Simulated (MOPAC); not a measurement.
**PM6 run of C5H12O (3-pentanol)**

Aim: the adiabatic ionisation energy of C5H12O (3-pentanol) at PM6, from 2 runs. 

The results are computed with MOPAC 23.2.5.

5 further runs of the same task are left out: 5 set aside as unsound or not needed.

**Measured values to compare with.**

CRC Handbook of Chemistry and Physics quotes, for the gas at 298.15 K: heat of formation -75.3 kcal/mol.

The runs below are set against these values where they give the same quantity.

### Step 1. The molecule

C5H12O has 18 atoms, charge 0, and is taken as a singlet. SMILES: `CCC(O)CC`. All atoms were displaced at random from a relaxed shape. The run starts from this shape.

Some bond lengths: C1–C2 1.546 Å, C2–C3 1.547 Å, C3–O4 1.398 Å, C3–C5 1.553 Å, C5–C6 1.519 Å, C1–H7 1.079 Å, C1–H8 1.084 Å, C1–H9 1.079 Å, C2–H10 1.098 Å, C2–H11 1.071 Å, C3–H12 1.115 Å, O4–H13 0.966 Å, C5–H14 1.091 Å, C5–H15 1.086 Å, C6–H16 1.092 Å, C6–H17 1.071 Å. Some angles: C1–C2–C3 110.4°, C2–C3–O4 112.9°, C2–C3–C5 109.6°, O4–C3–C5 111.7°, C3–C5–C6 110.9°, C1–C2–H10 108.7°, C1–C2–H11 109.8°, C3–C2–H10 108.0°, C3–C2–H11 110.7°, C2–C1–H7 109.7°.

### Step 2. A structure relaxation at PM6

job.mop

```
PM6 DISP PRECISE GRADIENTS EF GNORM=0.02 CYCLES=300 AUX(PRECISION=6) THREADS=1
3-pentanol, PM6

C     -1.250591     2.227375     0.158553
C     -0.919908     0.814952     0.691885
C      0.068324     0.097028    -0.256924
O      1.275631     0.784887    -0.407115
C      0.295484    -1.359154     0.232800
C      1.169239    -2.128503    -0.743517
H     -0.335639     2.768435    -0.028430
H     -1.792394     2.147081    -0.777047
H     -1.840558     2.769988     0.881324
H     -0.436295     0.913907     1.673116
H     -1.821836     0.247214     0.800676
H     -0.365443     0.064370    -1.283586
H      1.688653     0.837742     0.464709
H     -0.668495    -1.849800     0.372577
H      0.778717    -1.316067     1.204057
H      0.638888    -2.266164    -1.688323
H      2.086615    -1.611567    -0.938586
H      1.405609    -3.137990    -0.354028
```

Run with:

```
$ mopac job.mop
```

job.out:

```text
MOPAC v23.2.5
PM6 CALCULATION RESULTS
[...]
 *  GNORM      - EXIT WHEN GRADIENT NORM DROPS BELOW 0.020
[...]
           Empirical Formula: C5 H12 O  =    18 atoms
      MOLECULAR POINT GROUP   :   Cs
[...]
 CYCLE:     1 TIME:   0.008 TIME LEFT:  2.00D  GRAD.:    79.222 HEAT: -71.99394
[...]
 CYCLE:    76 TIME:   0.004 TIME LEFT:  2.00D  GRAD.:     0.013 HEAT: -75.05536
[...]
     SCF FIELD WAS ACHIEVED
[...]
                              SUM =        -75.05536 KCAL/MOL = FINAL HEAT OF FORMATION
          TOTAL ENERGY            =      -1068.10078 EV
          ELECTRONIC ENERGY       =      -4677.23649 EV
          CORE-CORE REPULSION     =       3609.13570 EV
          COSMO AREA              =        143.36 SQUARE ANGSTROMS
          COSMO VOLUME            =        135.00 CUBIC ANGSTROMS
          GRADIENT NORM           =          0.01253          =       0.00295 PER ATOM
          IONIZATION POTENTIAL    =         10.291958 EV
          HOMO LUMO ENERGIES (EV) =        -10.292  2.962
          NO. OF FILLED LEVELS    =         19
          MOLECULAR WEIGHT        =         88.1492         POINT GROUP:  Cs
[...]
              NET ATOMIC CHARGES AND DIPOLE CONTRIBUTIONS
  ATOM NO.   TYPE          CHARGE      No. of ELECS.   s-Pop       p-Pop
    1          C          -0.442774        4.4428     1.07983     3.36294
    2          C          -0.324052        4.3241     1.09514     3.22891
    3          C           0.196503        3.8035     1.10208     2.70141
    4          O          -0.566324        6.5663     1.81855     4.74777
    5          C          -0.324055        4.3241     1.09514     3.22891
    6          C          -0.442767        4.4428     1.07983     3.36293
    7          H           0.162057        0.8379     0.83794
    8          H           0.145852        0.8541     0.85415
    9          H           0.142418        0.8576     0.85758
   10          H           0.138583        0.8614     0.86142
   11          H           0.142095        0.8579     0.85790
   12          H           0.136359        0.8636     0.86364
[...]
 DIPOLE           X         Y         Z       TOTAL
 POINT-CHG.    -1.206    -0.881     1.030     1.814
 HYBRID         0.281     0.067     0.427     0.515
 SUM           -0.925    -0.814     1.456     1.908
[...]
 * JOB ENDED NORMALLY *
[...]
```

It took 0.41 s on 1 thread of Arm Neoverse N1, shared host.

Steps, from the record of the run:

```csv
step,energy from the first frame kept (eV),largest force (eV/Å)
0,0.0000,2.0135
4,-0.1198,0.6106
8,-0.1298,0.1525
12,-0.1310,0.0708
16,-0.1314,0.0376
20,-0.1316,0.0180
24,-0.1319,0.0196
28,-0.1324,0.0160
32,-0.1325,0.0065
36,-0.1327,0.0106
40,-0.1327,0.0042
44,-0.1327,0.0024
48,-0.1327,0.0018
52,-0.1327,0.0013
56,-0.1327,0.0006
60,-0.1328,0.0010
64,-0.1328,0.0008
68,-0.1328,0.0008
72,-0.1328,0.0006
75,-0.1328,0.0002
```

After the run. Some bond lengths: C1–C2 1.525 Å, C2–C3 1.540 Å, C3–O4 1.437 Å, C3–C5 1.540 Å, C5–C6 1.525 Å, C1–H7 1.100 Å, C1–H8 1.096 Å, C1–H9 1.095 Å, C2–H10 1.107 Å, C2–H11 1.107 Å, C3–H12 1.114 Å, O4–H13 0.974 Å, C5–H14 1.107 Å, C5–H15 1.107 Å, C6–H16 1.096 Å, C6–H17 1.100 Å. Some angles: C1–C2–C3 111.2°, C2–C3–O4 110.2°, C2–C3–C5 111.5°, O4–C3–C5 110.2°, C3–C5–C6 111.2°, C1–C2–H10 109.8°, C1–C2–H11 110.0°, C3–C2–H10 110.0°, C3–C2–H11 109.8°, C2–C1–H7 110.8°.

### Step 3. The doublet cation: a geometry optimisation at PM6

run.mop

```
PM6 DOUBLET UHF GNORM=0.05 CYCLES=300 CHARGE=1 DISP AUX(PRECISION=6) T=10M THREADS=1
C5H12O

C     -1.244892 1     2.217119 1     0.148305 1
C     -0.916155 1     0.829576 1     0.688466 1
C      0.040143 1     0.076743 1    -0.254326 1
O      1.283247 1     0.787957 1    -0.370632 1
C      0.294696 1    -1.361356 1     0.232714 1
C      1.160101 1    -2.134086 1    -0.756772 1
H     -0.325582 1     2.762293 1    -0.111564 1
H     -1.853879 1     2.165186 1    -0.761329 1
H     -1.793869 1     2.815129 1     0.882735 1
H     -0.465628 1     0.916005 1     1.695626 1
H     -1.846598 1     0.245494 1     0.824138 1
H     -0.323627 1     0.094728 1    -1.307332 1
H      1.731946 1     0.856727 1     0.491263 1
H     -0.669868 1    -1.883756 1     0.381078 1
H      0.783509 1    -1.344563 1     1.225478 1
H      0.629488 1    -2.327292 1    -1.695990 1
H      2.065610 1    -1.563779 1    -1.011084 1
H      1.474898 1    -3.099437 1    -0.347654 1
```

Run with:

```
$ mopac run.mop
```

run.out:

```text
MOPAC v23.2.5
PM6 CALCULATION RESULTS
[...]
 *  GNORM      - EXIT WHEN GRADIENT NORM DROPS BELOW 0.050
[...]
           Empirical Formula: C5 H12 O  =    18 atoms
      MOLECULAR POINT GROUP   :   Cs
[...]
 CYCLE:     1 TIME:   0.031 TIME LEFT: 10.00M  GRAD.:    72.755 HEAT:  149.9618
[...]
 CYCLE:   123 TIME:   0.004 TIME LEFT:  9.99M  GRAD.:     0.043 HEAT:  142.6359
[...]
     SCF FIELD WAS ACHIEVED
[...]
                              SUM =        142.63585 KCAL/MOL = FINAL HEAT OF FORMATION
          TOTAL ENERGY            =      -1058.66080 EV
          ELECTRONIC ENERGY       =      -4637.21616 EV
          CORE-CORE REPULSION     =       3578.55536 EV
          COSMO AREA              =        144.32 SQUARE ANGSTROMS
          COSMO VOLUME            =        135.75 CUBIC ANGSTROMS
          GRADIENT NORM           =          0.04325          =       0.01019 PER ATOM
          IONIZATION POTENTIAL    =         15.970074 EV
          ALPHA SOMO LUMO (EV)    =        -15.970 -4.221
          BETA  SOMO LUMO (EV)    =        -16.608 -8.055
          NO. OF ALPHA ELECTRONS  =         19
          NO. OF BETA  ELECTRONS  =         18
          MOLECULAR WEIGHT        =         88.1492         POINT GROUP:  C1
[...]
              NET ATOMIC CHARGES AND DIPOLE CONTRIBUTIONS
  ATOM NO.   TYPE          CHARGE      No. of ELECS.   s-Pop       p-Pop
    1          C          -0.453334        4.4533     1.08225     3.37109
    2          C          -0.336358        4.3364     1.09681     3.23955
    3          C           0.090350        3.9096     1.17239     2.73726
    4          O          -0.165046        6.1650     1.83274     4.33231
    5          C          -0.063812        4.0638     1.15548     2.90833
    6          C          -0.535462        4.5355     1.08621     3.44925
    7          H           0.162846        0.8372     0.83715
    8          H           0.176485        0.8235     0.82352
    9          H           0.193682        0.8063     0.80632
   10          H           0.179078        0.8209     0.82092
   11          H           0.196188        0.8038     0.80381
   12          H           0.227473        0.7725     0.77253
[...]
 DIPOLE           X         Y         Z       TOTAL
 POINT-CHG.     0.244    -1.260     0.761     1.492
 HYBRID         0.371     0.323     0.203     0.532
 SUM            0.615    -0.937     0.964     1.478
[...]
                    (S**2)  =    0.765091
[...]
 * JOB ENDED NORMALLY *
[...]
```

Run time: 0.89 s. Hardware: 1 thread of Arm Neoverse N1, shared host.

Step by step:

```csv
step,energy from the first frame kept (eV),largest force (eV/Å)
0,0.0000,1.8109
5,-0.1370,0.1658
10,-0.1448,0.2679
15,-0.1579,0.3231
20,-0.2121,0.2664
25,-0.2795,0.3405
30,-0.3110,0.1437
35,-0.3143,0.0269
40,-0.3153,0.0242
45,-0.3157,0.0131
50,-0.3161,0.0136
55,-0.3166,0.0123
60,-0.3170,0.0117
65,-0.3171,0.0061
70,-0.3172,0.0071
75,-0.3173,0.0049
80,-0.3174,0.0064
85,-0.3175,0.0112
90,-0.3176,0.0062
95,-0.3176,0.0013
100,-0.3177,0.0011
105,-0.3177,0.0076
110,-0.3177,0.0049
115,-0.3177,0.0020
120,-0.3177,0.0018
122,-0.3177,0.0009
```

After the run. Some bond lengths: C1–C2 1.526 Å, C2–C3 1.506 Å, C3–O4 1.351 Å, C3–C5 1.768 Å, C5–C6 1.477 Å, C1–H7 1.097 Å, C1–H8 1.100 Å, C1–H9 1.105 Å, C2–H10 1.113 Å, C2–H11 1.117 Å, C3–H12 1.124 Å, O4–H13 1.032 Å, C5–H14 1.109 Å, C5–H15 1.102 Å, C6–H16 1.103 Å, C6–H17 1.104 Å. Some angles: C1–C2–C3 109.7°, C2–C3–O4 118.8°, C2–C3–C5 109.7°, O4–C3–C5 99.0°, C3–C5–C6 110.1°, C1–C2–H10 110.0°, C1–C2–H11 108.9°, C3–C2–H10 112.6°, C3–C2–H11 111.0°, C2–C1–H7 113.5°.

### Step 4. Summary of results

At PM6:

| quantity | value |
| --- | --- |
| run 1, PM6: total energy at the end | -39.25198 Eh |
| run 1, PM6: dipole moment | 1.91 D |
| run 1, PM6: HOMO energy | -10.29 eV |
| run 1, PM6: LUMO energy | 2.96 eV |
| run 1, PM6: HOMO–LUMO gap | 13.25 eV |
| run 1, PM6: heat of formation | -75.1 kcal/mol |
| doublet cation: total energy at the end | -38.90507 Eh |
| doublet cation: HOMO energy (over α and β) | -15.97 eV |
| doublet cation: LUMO energy (over α and β) | -8.05 eV |
| doublet cation: heat of formation | 142.6 kcal/mol |
| doublet cation: ⟨S²⟩ | 0.765 |
| adiabatic ionisation energy (to the doublet cation, no zero-point term) | 9.440 eV |

What this shows: The adiabatic ionisation energy (to the doublet cation, no zero-point term) is 9.44 eV (218 kcal/mol). The optimisation (run 1, PM6) took 75 steps and changed the energy by -0.133 eV. The measured heat of formation at 298 K is -75.3 kcal/mol (CRC Handbook of Chemistry and Physics); the method is off by +0.2 kcal/mol. The optimisation (doublet cation) took 122 steps and changed the energy by -0.318 eV.
